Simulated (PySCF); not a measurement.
B3LYP has the VWN-RPA correlation part, as in Gaussian. 

The numbers are results of B3LYP-D3(BJ)/def2-TZVPD // PBE0-D4/def2-TZVPD in PySCF, not measurements.

```python
import json, numpy as np
from pyscf import gto, dft
from fastk import lowrank_exchange
atoms = """
C     -0.961906    -0.422440     0.253601
C      0.015476     0.478017     0.222540
C      1.386814     0.132535     0.385144
N      2.501955    -0.125336     0.514374
H     -0.757983    -1.475071     0.406137
H     -1.993524    -0.119861     0.125811
H     -0.190826     1.532160     0.069644
"""
def scf(charge, spin, dm0=None):
    mol = gto.M(atom=atoms, basis='def2-tzvpd', ecp={}, charge=charge, spin=spin, verbose=4, max_memory=5040)
    mf = dft.KS(mol, xc='b3lyp').density_fit(auxbasis="def2-universal-jkfit")
    mf.disp = 'd3bj'
    mf.grids.level = 3
    mf.conv_tol = 1e-8
    mf.max_cycle = 60
    mf.kernel(dm0)
    if not mf.converged:
        mf = mf.newton().run(mf.mo_coeff, mf.mo_occ).undo_soscf()
    return mf
mf = scf(0, 0)
lowrank_exchange(mf)  # same exchange matrices as the stock routine, built faster for response steps
e, occ = np.ravel(mf.mo_energy), np.ravel(mf.mo_occ)
ev = 27.211386245988
occupied, empty = np.sort(e[occ > 0]) * ev, np.sort(e[occ == 0]) * ev
print("highest occupied levels (eV):", np.round(occupied[-6:], 3))
print("lowest empty levels (eV):", np.round(empty[:6], 3))
res = dict(converged=bool(mf.converged), energy=mf.e_tot, dispersion=float(mf.get_dispersion()) if mf.do_disp() else 0.0, nlc=bool(mf.do_nlc()), nao=mf.mol.nao, cycles=mf.cycles,
           occupied=occupied[-8:].tolist(), empty=empty[:8].tolist(), dipole=mf.dip_moment().tolist(), s2=float(mf.spin_square()[0]),
           mulliken=mf.mulliken_pop(verbose=3)[1].tolist(), meta_lowdin=mf.mulliken_meta(verbose=3)[1].tolist())
mf.grids = dft.gen_grid.Grids(mf.mol).set(level=1).build()  # coarser grid for the response steps
res["stable_to_uks"] = bool(mf.stability(internal=False, external=True, return_status=True)[3])
for singlet, n in ((True, 6), (False, 3)):
    td = mf.TDA(); td.singlet = singlet; td.nstates = n; td.conv_tol = 1e-4; td.kernel(); td.analyze(verbose=3)
    res["singlets" if singlet else "triplets"] = dict(e=(td.e * ev).tolist(), converged=np.ravel(td.converged).tolist(), f=td.oscillator_strength().tolist() if singlet else None)
json.dump(res, open("result.json", "w"))
```

Output (fastk is a local helper that only speeds up exchange builds; the second block of atomic charges is the meta-Löwdin one):

```
nuclear repulsion = 90.5229677599327
number of shells = 67
number of NR pGTOs = 241
number of NR cGTOs = 175
basis = def2-tzvpd
ecp = {}

******** <class 'pyscf.df.df_jk.DFRKS'> ********
method = DFRKS
initial guess = minao
damping factor = 0
level_shift factor = 0
DIIS = <class 'pyscf.scf.diis.CDIIS'>
diis_start_cycle = 1
diis_space = 8
diis_damp = 0
SCF conv_tol = 1e-08
SCF conv_tol_grad = None
SCF max_cycles = 60
direct_scf = False
XC library pyscf.dft.libxc version 7.1.2
    S. Lehtola, C. Steigemann, M. J. T. Oliveira, and M. A. L. Marques,  SoftwareX 7, 1–5 (2018)
XC functionals = b3lyp
    P. J. Stephens, F. J. Devlin, C. F. Chabalowski, and M. J. Frisch,  J. Phys. Chem. 98, 11623 (1994)
radial grids:
    Treutler-Ahlrichs [JCP 102, 346 (1995); DOI:10.1063/1.469408] (M4) radial grids

becke partition: Becke, JCP 88, 2547 (1988); DOI:10.1063/1.454033
grids dens level: 3
symmetrized grids: False
small_rho_cutoff = 0
Initial guess from minao.
tot grids = 85680
******** <class 'pyscf.df.df.DF'> ********
auxbasis = def2-universal-jkfit
Calc dispersion correction with DFTD3.
Parameters: xc=b3lyp, version=d3bj, atm=False
init E= -171.299784840415
  HOMO = -0.319662778084918  LUMO = -0.118916287139193  gap/eV = 5.46259
cycle= 1 E= -170.864249727211  delta_E= 0.436  |g|= 0.429  |ddm|= 2.46
  HOMO = -0.259732099853994  LUMO = -0.0527591792938296  gap/eV = 5.63202
cycle= 2 E= -170.706484849826  delta_E= 0.158  |g|= 0.947  |ddm|= 1.49
  HOMO = -0.286879731933411  LUMO = -0.0588299092125766  gap/eV = 6.20555
cycle= 3 E= -170.905560558123  delta_E= -0.199  |g|= 0.127  |ddm|= 0.854
  HOMO = -0.306577801561012  LUMO = -0.0763931927933186  gap/eV = 6.26364
cycle= 4 E= -170.909280447828  delta_E= -0.00372  |g|= 0.0337  |ddm|= 0.155
  HOMO = -0.303555053250513  LUMO = -0.0723348860558204  gap/eV = 6.29182
cycle= 5 E= -170.909526963133  delta_E= -0.000247  |g|= 0.013  |ddm|= 0.042
  HOMO = -0.303134077555576  LUMO = -0.0721753188324996  gap/eV = 6.28471
cycle= 6 E= -170.909572100884  delta_E= -4.51e-05  |g|= 0.00301  |ddm|= 0.0139
  HOMO = -0.303146579950919  LUMO = -0.0721835115704863  gap/eV = 6.28483
cycle= 7 E= -170.909574122185  delta_E= -2.02e-06  |g|= 0.000939  |ddm|= 0.00274
  HOMO = -0.30316782296326  LUMO = -0.072200879432323  gap/eV = 6.28493
cycle= 8 E= -170.909574324832  delta_E= -2.03e-07  |g|= 0.000103  |ddm|= 0.000866
  HOMO = -0.303166934848157  LUMO = -0.0721991024813704  gap/eV = 6.28495
cycle= 9 E= -170.909574327161  delta_E= -2.33e-09  |g|= 3.37e-05  |ddm|= 0.000215
  HOMO = -0.303167175696032  LUMO = -0.0721973618467686  gap/eV = 6.28501
Extra cycle  E= -170.909574326168  delta_E= 9.93e-10  |g|= 7.62e-05  |ddm|= 0.000103
converged SCF energy = -170.909574326168
highest occupied levels (eV): [-13.396 -11.563 -10.714 -10.21   -9.514  -8.25 ]
lowest empty levels (eV): [-1.965 -0.261  0.569  0.643  1.075  2.144]
Calc dispersion correction with DFTD3.
Parameters: xc=b3lyp, version=d3bj, atm=False
Dipole moment(X, Y, Z, Debye): -3.95651,  0.54393, -0.41102
 ** Mulliken atomic charges  **
charge of    0C =     -0.59190
charge of    1C =     -0.13206
charge of    2C =      0.16297
charge of    3N =     -0.21110
charge of    4H =      0.26534
charge of    5H =      0.23685
charge of    6H =      0.26990
 ** Mulliken atomic charges  **
charge of    0C =     -0.18526
charge of    1C =     -0.13265
charge of    2C =      0.11431
charge of    3N =     -0.21811
charge of    4H =      0.13807
charge of    5H =      0.13603
charge of    6H =      0.14761
tot grids = 28080
rhf_real2complex: lowest eigs of H = [0.18198115 0.21954077 0.24827249]
<class 'pyscf.df.df_jk.DFRKS'> wavefunction is stable in the real -> complex stability analysis
rhf_external: lowest eigs of H = [0.08420709 0.1633283  0.19552668]
<class 'pyscf.df.df_jk.DFRKS'> wavefunction is stable in the RHF/RKS -> UHF/UKS stability analysis

******** <class 'pyscf.tdscf.rks.TDA'> for <class 'pyscf.df.df_jk.DFRKS'> ********
nstates = 6 singlet
deg_eia_thresh = 1.000e-03
wfnsym = None
conv_tol = 0.0001
eigh lindep = 1e-12
eigh level_shift = 0
eigh max_cycle = 100

Excitation energies (eV)
[6.12486968 6.52401493 6.79551334 7.18685937 7.64165738 7.91388865]

** Singlet excitation energies and oscillator strengths **
Excited State   1:      6.12487 eV    202.43 nm  f=0.0000
Excited State   2:      6.52401 eV    190.04 nm  f=0.3291
Excited State   3:      6.79551 eV    182.45 nm  f=0.0079
Excited State   4:      7.18686 eV    172.52 nm  f=0.0106
Excited State   5:      7.64166 eV    162.25 nm  f=0.0099
Excited State   6:      7.91389 eV    156.67 nm  f=0.0022

******** <class 'pyscf.tdscf.rks.TDA'> for <class 'pyscf.df.df_jk.DFRKS'> ********
nstates = 3 triplet
deg_eia_thresh = 1.000e-03
wfnsym = None
conv_tol = 0.0001
eigh lindep = 1e-12
eigh level_shift = 0
eigh max_cycle = 100

Excitation energies (eV)
[3.78176882 5.77424267 6.25463779]

** Triplet excitation energies and oscillator strengths **
Excited State   1:      3.78177 eV    327.85 nm  f=0.0000
Excited State   2:      5.77424 eV    214.72 nm  f=0.0000
Excited State   3:      6.25464 eV    198.23 nm  f=0.0000
```

Cost: very roughly 110 core-seconds.
